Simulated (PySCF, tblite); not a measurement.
# C2H4: changes of charge, part 3 of 3

tblite 0.8.0 and PySCF 2.14.0. Atoms count from 0. The steps go on from the part before.

### 27 Single point (C₂H₄+ (doublet)): HF/ma-def2-TZVP

Geometry: PBE0-D3(BJ)/ma-def2-SVP, that of another charge or spin state.

What the job is given:

```
{"job": {"kind": "sp", "xc": "HF", "basis": "ma-def2-TZVP", "grid": 2}, "charge": 1, "multiplicity": 2}
C     -0.663963    -0.037733    -0.013753
C      0.666076     0.038875    -0.000589
H     -1.292010     0.847236     0.127247
H     -1.183374    -0.988809    -0.165929
H      1.294139    -0.846088    -0.141551
H      1.185467     0.989953     0.151633
```

The program printed:

```text
final grid: 43904 points
cycle   1  E = -77.7322823592  dE = -4.596e-02  |g| = 9.771e-02  |ddm| = 2.420e-01
cycle   2  E = -77.7361943920  dE = -3.912e-03  |g| = 2.609e-02  |ddm| = 7.994e-02
cycle   3  E = -77.7365670314  dE = -3.726e-04  |g| = 5.770e-03  |ddm| = 1.853e-02
cycle   4  E = -77.7366073947  dE = -4.036e-05  |g| = 1.976e-03  |ddm| = 9.012e-03
cycle   5  E = -77.7366145643  dE = -7.170e-06  |g| = 5.523e-04  |ddm| = 3.763e-03
cycle   6  E = -77.7366151632  dE = -5.989e-07  |g| = 6.426e-05  |ddm| = 1.203e-03
cycle   7  E = -77.7366151698  dE = -6.568e-09  |g| = 9.717e-06  |ddm| = 1.783e-04
converged SCF energy = -77.7366151698
```

Run time: 0.21 s. Hardware: 1 thread of Arm Neoverse V2, shared host.

### 28 Single point (C₂H₄): HF/ma-def2-TZVP

Geometry: PBE0-D3(BJ)/ma-def2-SVP, that of another charge or spin state.

What the job is given:

```
{"job": {"kind": "sp", "xc": "HF", "basis": "ma-def2-TZVP", "grid": 2}, "charge": 0, "multiplicity": 1}
C     -0.692614    -0.038579    -0.021937
C      0.696519     0.041078    -0.006924
H     -1.315796     0.789624     0.351289
H     -1.209151    -0.932527    -0.406067
H      1.319271    -0.863175     0.082658
H      1.213547     1.010663    -0.085407
```

The program printed:

```text
final grid: 43904 points
cycle   1  E = -78.0176578793  dE = -2.715e-02  |g| = 2.324e-01  |ddm| = 1.471e+00
cycle   2  E = -78.0378742738  dE = -2.022e-02  |g| = 6.489e-02  |ddm| = 1.954e-01
cycle   3  E = -78.0395515254  dE = -1.677e-03  |g| = 2.030e-02  |ddm| = 6.962e-02
cycle   4  E = -78.0396842402  dE = -1.327e-04  |g| = 2.713e-03  |ddm| = 1.714e-02
cycle   5  E = -78.0396897027  dE = -5.463e-06  |g| = 8.094e-04  |ddm| = 4.241e-03
cycle   6  E = -78.0396902813  dE = -5.786e-07  |g| = 1.945e-04  |ddm| = 1.327e-03
cycle   7  E = -78.0396903195  dE = -3.819e-08  |g| = 1.698e-05  |ddm| = 3.980e-04
cycle   8  E = -78.0396903197  dE = -2.174e-10  |g| = 2.598e-06  |ddm| = 7.220e-05
converged SCF energy = -78.0396903197
```

It took 0.19 s on 1 thread of Arm Neoverse V2, shared host.

### 29 Single point (C₂H₄+ (doublet), [CH2][CH2+]): HF/ma-def2-TZVP

Geometry: PBE0-D3(BJ)/ma-def2-SVP.

The job, as its differences from that of step 28:

```diff
@@ -1,2 +1,2 @@
-{"job": {"kind": "sp", "xc": "HF", "basis": "ma-def2-TZVP", "grid": 2}, "charge": 0, "multiplicity": 1}
+{"job": {"kind": "sp", "xc": "HF", "basis": "ma-def2-TZVP", "grid": 2}, "charge": 1, "multiplicity": 2}
 C     -0.692614    -0.038579    -0.021937
```

The program printed:

```text
final grid: 43904 points
cycle   1  E = -77.7330856220  dE = -4.235e-02  |g| = 9.240e-02  |ddm| = 2.339e-01
cycle   2  E = -77.7369618340  dE = -3.876e-03  |g| = 2.593e-02  |ddm| = 7.449e-02
cycle   3  E = -77.7373870535  dE = -4.252e-04  |g| = 7.528e-03  |ddm| = 1.827e-02
cycle   4  E = -77.7374777430  dE = -9.069e-05  |g| = 2.459e-03  |ddm| = 1.118e-02
cycle   5  E = -77.7374901147  dE = -1.237e-05  |g| = 6.988e-04  |ddm| = 4.739e-03
cycle   6  E = -77.7374910982  dE = -9.835e-07  |g| = 1.448e-04  |ddm| = 1.450e-03
cycle   7  E = -77.7374911385  dE = -4.030e-08  |g| = 4.148e-05  |ddm| = 2.958e-04
cycle   8  E = -77.7374911421  dE = -3.665e-09  |g| = 1.015e-05  |ddm| = 7.034e-05
converged SCF energy = -77.7374911421
```

Run time: 0.23 s. Hardware: 1 thread of Arm Neoverse V2, shared host.

### 30 Single point (C2H4− (doublet)): HF/ma-def2-TZVP

Geometry: PBE0-D3(BJ)/ma-def2-SVP, that of another charge or spin state.

What the job is given:

```
{"job": {"kind": "sp", "xc": "HF", "basis": "ma-def2-TZVP", "grid": 2}, "charge": -1, "multiplicity": 2}
C     -0.663963    -0.037733    -0.013753
C      0.666076     0.038875    -0.000589
H     -1.292010     0.847236     0.127247
H     -1.183374    -0.988809    -0.165929
H      1.294139    -0.846088    -0.141551
H      1.185467     0.989953     0.151633
```

The program printed:

```text
final grid: 43904 points
cycle   1  E = -78.0047449378  dE = -3.265e-04  |g| = 6.696e-03  |ddm| = 3.531e-02
cycle   2  E = -78.0047923380  dE = -4.740e-05  |g| = 2.573e-03  |ddm| = 2.338e-02
cycle   3  E = -78.0048018885  dE = -9.551e-06  |g| = 1.332e-03  |ddm| = 9.274e-03
cycle   4  E = -78.0048058973  dE = -4.009e-06  |g| = 3.064e-04  |ddm| = 1.462e-02
cycle   5  E = -78.0048062404  dE = -3.431e-07  |g| = 9.580e-05  |ddm| = 8.142e-03
cycle   6  E = -78.0048063024  dE = -6.203e-08  |g| = 3.827e-05  |ddm| = 4.447e-03
cycle   7  E = -78.0048063170  dE = -1.461e-08  |g| = 1.103e-05  |ddm| = 2.740e-03
cycle   8  E = -78.0048063184  dE = -1.386e-09  |g| = 2.846e-06  |ddm| = 9.128e-04
converged SCF energy = -78.0048063184
```

Run time: 0.23 s. Hardware: 1 thread of Arm Neoverse V2, shared host.

### 31 Changes of charge: HF/ma-def2-TZVP

This step combines the energies above: geometries from PBE0-D3(BJ)/ma-def2-SVP, zero-point and thermal terms from PBE0-D3(BJ)/ma-def2-SVP.

What the job is given:

```
{"job": {"kind": "rx", "dirs": [1, -1], "geom": {"xc": "PBE0", "basis": "ma-def2-SVP", "d3": "d3bj", "grid": 1}, "hess": 1, "level": {"xc": "HF", "basis": "ma-def2-TZVP"}}, "charge": 0, "multiplicity": 1}
C     -0.663963    -0.037733    -0.013753
C      0.666076     0.038875    -0.000589
H     -1.292010     0.847236     0.127247
H     -1.183374    -0.988809    -0.165929
H      1.294139    -0.846088    -0.141551
H      1.185467     0.989953     0.151633
```

Output (the driver's rows laid out field by field):

```text
ionisation and electron attachment, HF/ma-def2-TZVP // PBE0-D3(BJ)/ma-def2-SVP

row 1
  change                  oxidation
  charge                  1
  multiplicity            2
  vertical_ev             8.9129
  vertical_s2             0.755
  formula                 C2H4
  smiles                  [CH2][CH2+]
  kept                    yes
  pieces                  1
  point_group             D2
  adiabatic_electronic_ev 8.8891
  adiabatic_ev            8.8252
  free_energy_ev          8.8039
  s2                      0.761
  bonds_moved             0 1 1.332 1.391; 1 5 1.094 1.102; 0 2 1.094 1.102; 1 4 1.094 1.102
  spin_on                 0 C 0.529; 1 C 0.529
  charge_moved            1 C 0.296; 0 C 0.296; 5 H 0.102; 2 H 0.102
  vertical_back_ev        8.2233
  relaxation_parent_ev    0.6658
  relaxation_ion_ev       0.0238
  reorganisation_ev       0.6896

row 2
  change                  reduction
  charge                  -1
  multiplicity            2
  vertical_ev             -1.615
  vertical_s2             0.751
```

It took 1.2 s on 1 thread of Arm Neoverse V2, shared host.

Energy taken up on oxidation, or given off on reduction (eV; adiabatic with zero-point energy):

| change | product | vertical | adiabatic | free energy | reorganisation | ⟨S²⟩ |
| --- | --- | --- | --- | --- | --- | --- |
| oxidation (multiplicity 2) | [CH2][CH2+] | 8.91 | 8.83 | 8.80 | 0.69 | 0.76 |
| reduction (multiplicity 2) | – | -1.61 | – | – | – | – |

On oxidation to multiplicity 2 charge changes most on C1 (+0.30 e), C0 (+0.30 e), H5 (+0.10 e); the spin sits on C0 (0.53), C1 (0.53); the bond C0–C1 goes from 1.332 to 1.391 Å.

### 32 What came out

What follows sums up all 3 parts.

```
                                         quantity                                                      value
        strongest single infrared mode (GFN2-xTB)                                       3129 cm⁻¹, 93 km/mol
                     zero-point energy (GFN2-xTB)                                              31.3 kcal/mol
                                      point group                                                        D2h
             rotational constants (main isotopes)                                   144.56, 29.98, 24.83 GHz
ionisation energy (CAM-B3LYP-D3(BJ)/ma-def2-TZVP)                      vertical 10.53 eV, adiabatic 10.28 eV
electron affinity (CAM-B3LYP-D3(BJ)/ma-def2-TZVP)  vertical -1.27 eV (unbound: the value hangs on the basis)
         ionisation energy (CCSD(T)/ma-def2-TZVP)                      vertical 10.62 eV, adiabatic 10.38 eV
         electron affinity (CCSD(T)/ma-def2-TZVP)  vertical -1.36 eV (unbound: the value hangs on the basis)
             ionisation energy (MP2/ma-def2-TZVP)                      vertical 10.64 eV, adiabatic 10.44 eV
             electron affinity (MP2/ma-def2-TZVP)  vertical -1.39 eV (unbound: the value hangs on the basis)
              ionisation energy (HF/ma-def2-TZVP)                        vertical 8.91 eV, adiabatic 8.83 eV
              electron affinity (HF/ma-def2-TZVP)  vertical -1.61 eV (unbound: the value hangs on the basis)
```

All 12 modes are real, so the xTB geometry is a minimum. The strongest single mode, at 3129 cm⁻¹, has its largest shares on H5, H4, H3 and H2 (the list is cut at 4 atoms). GFN2-xTB is a fitted tight-binding method: band positions and strengths are rough. Its intensities can rank the bands wrongly. Over 2 steps the energy fell by 0.029 eV; of the close pairs, C1–H5 changed most, 1.078 to 1.094 Å (PBE0/ma-def2-SVP). At CAM-B3LYP-D3(BJ)/ma-def2-TZVP, relaxation with the zero-point term after oxidation moves the energy taken up from 10.53 eV (vertical) to 10.28 eV (adiabatic, with zero-point energy).

A measured vertical value is 10.68 eV (NIST CCCBDB values in ase.data.cccbdb_ip). The calculated vertical value at CAM-B3LYP-D3(BJ)/ma-def2-TZVP of 10.53 eV is off by -0.15 eV.

A measured adiabatic value is 10.51 eV (NIST CCCBDB values in ase.data.cccbdb_ip). The calculated adiabatic value at CAM-B3LYP-D3(BJ)/ma-def2-TZVP of 10.28 eV is off by -0.23 eV.
